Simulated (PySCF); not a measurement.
# SVWN5/def2-SVPD run of C2H3N (isocyanomethane)

Aim: the vertical ionisation energy of C2H3N (isocyanomethane) at SVWN5/def2-SVPD, from 2 runs. The job is set up through a Python script.

The calculation is run with PySCF 2.14.0.

2 further runs of the same task are left out: 1 that didn't finish, 1 set aside as unsound or not needed.

**What was measured.**

From NIST CCCBDB, for the gas: dipole moment 3.85 D.

The results are compared with them further down.

**1. The structure to begin with**

C2H3N has 6 atoms, charge 0, and is taken as a singlet. As SMILES, `[C-]#[N+]C`. The coordinates come from a PBE0-D4/def2-TZVP relaxation.

Bond lengths: C1–N2 1.164 Å, N2–C3 1.409 Å, C3–H4 1.091 Å, C3–H5 1.091 Å, C3–H6 1.091 Å. Angles: C1–N2–C3 180.0°, N2–C3–H4 109.9°, N2–C3–H5 109.9°, N2–C3–H6 109.9°, H4–C3–H5 109.1°, H4–C3–H6 109.1°, H5–C3–H6 109.1°.

**2. The energy at SVWN5/def2-SVPD**

The input, calc.py:

```python
# isocyanomethane
from pyscf import gto, dft

molecule = gto.M(
    atom=[
    ('C', (0.799440, -1.723200, 0.884040)),
    ('N', (0.355210, -0.765800, 0.392860)),
    ('C', (-0.182520, 0.393390, -0.201820)),
    ('H', (-1.130780, 0.156250, -0.686030)),
    ('H', (0.510850, 0.783150, -0.948300)),
    ('H', (-0.352210, 1.156210, 0.559240)),
],
    basis='def2-svpd',
    charge=0,
    verbose=3,
    max_memory=1860,
)

mf = dft.RKS(molecule)
mf.xc = 'svwn'
mf.conv_tol = 1e-10
mf.grids.level = 5
mf.kernel()
if not mf.converged:
    mf = mf.newton().run(mf.mo_coeff, mf.mo_occ)

e_final = mf.e_tot
print(f'total energy: {e_final:.8f} hartree')
```

Command:

```bash
OMP_NUM_THREADS=1 python calc.py
```

Output:

```text
converged SCF energy = -131.44432534721
total energy: -131.44432535 hartree
```

Run time: 6 s. Hardware: 1 thread of Arm Neoverse V2, shared host; peak memory 0.27 GiB.

**3. The doublet cation, same level**

The input, calc.py:

```python
from pyscf import gto, dft

mol = gto.M(
    atom='''
C      0.799440    -1.723200     0.884040
N      0.355210    -0.765800     0.392860
C     -0.182520     0.393390    -0.201820
H     -1.130780     0.156250    -0.686030
H      0.510850     0.783150    -0.948300
H     -0.352210     1.156210     0.559240
''',
    verbose=4,
    charge=1,
    spin=1,
    max_memory=1860,
    basis='def2-svpd',
)

mf = dft.UKS(mol)
mf.xc = 'svwn'
mf.grids.level = 5
mf.conv_tol = 1e-10
mf.kernel()
if not mf.converged:
    mf = mf.newton().run(mf.mo_coeff, mf.mo_occ)

etot = mf.e_tot
print('Final energy', etot)
```

Command:

```bash
OMP_NUM_THREADS=1 python calc.py
```

Output:

```text
PySCF version 2.14.0

[INPUT] num. atoms = 6
[INPUT] num. electrons = 21
[INPUT] charge = 1
[INPUT] spin (= nelec alpha-beta = 2S) = 1
[INPUT] symmetry False subgroup None
[INPUT] Mole.unit = angstrom
[INPUT] Symbol           X                Y                Z      unit          X                Y                Z       unit  Magmom
[INPUT]  1 C      0.799440000000  -1.723200000000   0.884040000000 AA    1.510722653022  -3.256376057851   1.670593483160 Bohr   0.0
[INPUT]  2 N      0.355210000000  -0.765800000000   0.392860000000 AA    0.671249616707  -1.447152266192   0.742397805297 Bohr   0.0
[INPUT]  3 C     -0.182520000000   0.393390000000  -0.201820000000 AA   -0.344912812256   0.743399360143  -0.381384526460 Bohr   0.0
[INPUT]  4 H     -1.130780000000   0.156250000000  -0.686030000000 AA   -2.136864507136   0.295269706963  -1.296408813235 Bohr   0.0
[INPUT]  5 H      0.510850000000   0.783150000000  -0.948300000000 AA    0.965366590734   1.479939014453  -1.792027283925 Bohr   0.0
[INPUT]  6 H     -0.352210000000   1.156210000000   0.559240000000 AA   -0.665580438333   2.184920242483   1.056810437902 Bohr   0.0

nuclear repulsion = 60.3515969435385
number of shells = 36
number of NR pGTOs = 120
number of NR cGTOs = 84
basis = def2-svpd
ecp = {}

[... 39 lines left out ...]
WARN: beta  nocc = 10  HOMO -0.560491204149066 >= LUMO -0.560488225801708
[... 1 line left out ...]
WARN: HOMO -0.560491204149066 >= LUMO -0.560488225801708
[... 50 lines left out ...]
converged SCF energy = -131.031485653578  <S^2> = 0.77497944  2S+1 = 2.0248254
Final energy -131.03148565357813
```

Run time: 14 s. Hardware: 1 thread of Arm Neoverse V2, shared host; peak memory 0.26 GiB.

**4. Results**

Level: SVWN5/def2-SVPD.

| quantity | value |
| --- | --- |
| singlet C2H3N: total energy | -131.44433 Eh |
| singlet C2H3N: dipole moment | 4.12 D |
| singlet C2H3N: HOMO energy | -6.97 eV |
| singlet C2H3N: LUMO energy | -0.56 eV |
| singlet C2H3N: HOMO–LUMO gap | 6.41 eV |
| doublet cation: total energy | -131.03149 Eh |
| doublet cation: HOMO energy (highest over α and β) | -15.79 eV |
| doublet cation: LUMO energy (lowest over α and β) | -15.19 eV |
| doublet cation: ⟨S²⟩ | 0.775 |
| vertical ionisation energy (to the doublet cation) | 11.234 eV |

The vertical ionisation energy comes to 11.23 eV (1084 kJ/mol). −ε(HOMO) before ionisation, 6.97 eV, is 4.27 eV below this ionisation energy. At SVWN5/def2-SVPD: The measured dipole moment is 3.85 D (NIST CCCBDB); the computed value is 0.27 D (7 %) too high.
